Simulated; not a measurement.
According to DFT-PBE with PAW potentials, ZrS₂ in the CdI2 type structure (P-3m1) relaxes to a = 3.685 Å, c = 6.769 Å. Zr has 6 nearest neighbours from 2.57 Å (octahedral); S has 3 nearest neighbours from 2.57 Å (trigonal pyramidal). Against the elements it lies at -1.57 eV/atom, with no fitted shifts.

It is gapped at this level: 1.14 eV (indirect). The valence maximum lies at Γ and the conduction minimum at L (3 equivalent valleys).

Measured, for comparison: gap (eV) 1.70 [fundamental, indirect; temperature not stated; as given in Miłosz Rybak, Tomasz Woźniak, Magdalena Birowska et al., Nanomaterials (2022), arXiv:2210.12074] against 1.14 (no spin–orbit coupling); a (Å) 3.662 [temperature not stated; as given in Torbjörn Björkman, The Journal of Chemical Physics (2014), arXiv:1406.2436] against 3.685; c (Å) 5.805 [temperature not stated; as given in Torbjörn Björkman, The Journal of Chemical Physics (2014), arXiv:1406.2436] against 6.769 (so far off that another phase or state, or a fault of the measured value, is possible). The calculation is for a static lattice.

The PBE relaxation kept the symmetry of its start. The run is not spin-polarised. The volume lies over 15 % above that of the usual cell of this phase: another minimum, or an error of the functional. A crystal of weakly bound layers computed without a dispersion correction: the cell and the soft elastic constants depend strongly on that. The references are the lowest solids computed at this level, not always the standard phases. Spin–orbit coupling is left out wherever it is not named.

Potentials: the later of the program's two PAW sets.
